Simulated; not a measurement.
**SiNH₂+ (triplet): inputs that go wrong**

2 inputs are run for SiNH₂+ (triplet) as typed; the log has to tell whether the result can be used and what must change.

Computed with an electronic-structure code, Gaussian basis. Level: the settings change from run to run.

25 further runs of the same task are left out: 10 for a known fault of the program, 6 that didn't finish, 9 set aside as unsound or not needed.

## (1) The geometry

The geometry is a PBE0/def2-TZVP stationary point (not a proven minimum) of the parent state, kept for this charge and spin.

4 atoms, charge 1, spin multiplicity 3.

Atoms are counted from 1 here; the program's logs count them from 0.

Bond lengths: Si1–N2 1.594 Å, Si1–H3 1.515 Å, N2–H4 1.008 Å. Angles: N2–Si1–H3 110.1°, Si1–N2–H4 134.1°.

## (2) Attempt 1

File in.yaml:

```yaml
crystal:
  periodic: [false, false, false]
  atoms:
    - {symbol: Si, position_ang: [0.000000, -0.122073, 0.533276]}
    - {symbol: N, position_ang: [0.000000, 0.188076, -1.030483]}
    - {symbol: H, position_ang: [0.000000, 1.172580, 1.320024]}
    - {symbol: H, position_ang: [0.000000, -0.384678, -1.859409]}
basis:
  gaussian: {orbitals: def2-mTZVP}
total_charge: 1
magnetization: {spin_polarized: false, initial_magnetization: 2}
correlation: {active_space: {ras: {orbitals: [4, 2, 35], electrons: 30, max_holes: 2, max_particles: 2}, fixed_orbitals: true}}
```

The run is started by

```
> dft run in.yaml --threads 1 --pin off --events-out ev --progress --plain --max-ram 2393MiB
```

Output:

```text
Functional definition: HF
  name "HF"
  cite "Fock, Z. Phys. 61, 126 (1930) doi:10.1007/BF01340294"
  parent pbe
  exchange = exact_x
  correlation = 0
410 factors; integrals over basis functions are off by at most 1.1e-3 eV
mean field evaluation 1: about -9349.8950 eV, gradient 6.5e1 eV
mean field evaluation 2: about -9349.8971 eV, gradient 6.5e1 eV
mean field evaluation 4: about -9364.7954 eV, gradient 8.7e0 eV
mean field evaluation 8: about -9365.3302 eV, gradient 5.0e-1 eV
mean field evaluation 16: about -9349.8950 eV, gradient 6.5e1 eV
mean field evaluation 32: about -9361.1404 eV, gradient 7.6e-2 eV
mean field evaluation 64: about -9363.2879 eV, gradient 4.8e0 eV
mean field evaluation 96: about -9358.7158 eV, gradient 5.3e0 eV
mean field evaluation 128: about -9358.4859 eV, gradient 8.2e0 eV
mean field evaluation 160: about -9349.9033 eV, gradient 6.5e1 eV
mean field -9365.33269081 eV, -344.1696283367 hartree, gradient 2.7e-6 eV, S^2 2.000000; 10 other end points of the search recorded, 0 dependent functions left out
reference -9365.33269081 eV, -344.1696283367 hartree; 12, 10 occupied and 35, 37 virtual orbitals, 410 factors
Error: 30 electrons in 41 orbitals form no window around the highest filled level of the reference
```

Run time: 1.4 s. Hardware: 1 thread of Arm Neoverse V1, shared host.

**Diagnosis.** The run stopped with an error. The electron count of the restricted space is wrong. Fix: count the correlated electrons again.

## (3) Attempt 2

File in.yaml:

```yaml
crystal:
  periodic: [false, false, false]
  atoms:
    - {symbol: Si, position_ang: [0.000000, -0.122073, 0.533276]}
    - {symbol: N, position_ang: [0.000000, 0.188076, -1.030483]}
    - {symbol: H, position_ang: [0.000000, 1.172580, 1.320024]}
    - {symbol: H, position_ang: [0.000000, -0.384678, -1.859409]}
basis:
  gaussian: {orbitals: "6-31++G**"}
total_charge: 1
magnetization: {spin_polarized: false, initial_magnetization: 2}
correlation: {method: ccsd, electrons: valence, diis_vectors: 4}
symmetry: c1
```

Launched as before.

Output:

```text
Error: YAML parse error: error: line 13 column 1: unknown field `symmetry`, expected one of crystal, accuracy, basis, kpoints, hamiltonian, magnetization, projection, total_charge, correlation, batch, efield, external_charges, scf, relax, neb, saddle, md, ramp, phonons, dielectric, real_time, elastic, magnetic_configurations, gw, evaluate, workflow, output, checkpoint, execution
  --> <input>:13:1
   |
11 | magnetization: {spin_polarized: false, initial_magnetization: 2}
12 | correlation: {method: ccsd, electrons: valence, diis_vectors: 4}
13 | symmetry: c1
   | ^ unknown field `symmetry`, expected one of crystal, accuracy, basis, kpoints, hamiltonian, magnetization, projection, total_charge, correlation, batch, efield, external_charges, scf, relax, neb, saddle, md, ramp, phonons, dielectric, real_time, elastic, magnetic_configurations, gw, evaluate, workflow, output, checkpoint, execution
```

Wall time 0.03 s (1 thread of Arm Neoverse V1, shared host).

What is wrong: The run was refused. The input holds a key that the program doesn't read here. To mend it, remove it or spell it as the reference does.

## (4) Summary

| attempt | level | ended | cause | time |
| --- | --- | --- | --- | --- |
| 1 | CISD/def2-mTZVP | stopped by an error | the electron count of the restricted space is wrong | 1.4 s |
| 2 | CCSD on ROHF/6-31++G** | refused | the input holds a key that the program doesn't read here | 0.03 s |

1 stopped by an error, 1 refused.
